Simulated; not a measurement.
With DFT-r²SCAN with PAW potentials, Cr in the bcc (W type) structure (Im-3m) relaxes to a = 2.959 Å.

Electronic character: metallic (no gap). The magnetic state found is antiferromagnetic.

An equation-of-state fit gives a bulk modulus of 108 GPa. The elastic constants imply a Debye temperature near 590 K.

Measured, for comparison: a (Å) 2.877 [static lattice; 0 K; as given in H. Levämäki, M. P. J. Punkkinen, K. Kokko et al., Physical Review B (2014), arXiv:1402.3671] against 2.959; B₀ (GPa) 194 [static lattice; 0 K; sources disagree; as given in H. Levämäki, M. P. J. Punkkinen, K. Kokko et al., Physical Review B (2014), arXiv:1402.3671] against 108. The calculation is for a static lattice.

Symmetry was held in the r²SCAN relaxation, as lowered by the spin order. Spin order of the final state: antiferromagnetic, chosen from 4 collinear starts compared on coarse meshes (ties went to the first, and starts can fall back to one state), not a proven ground state. Textbook magnetic order: a spin-density-wave antiferromagnet. Other orbital occupations within this spin state were not tried. For itinerant 3d metals, meta-GGAs of the SCAN family and hybrids are commonly reported to give too large moments. As this level gives no gap, shear constants depend on the k-mesh and smearing (Fermi–Dirac, 0.1 eV here).

Potentials: the later of the program's two PAW sets.
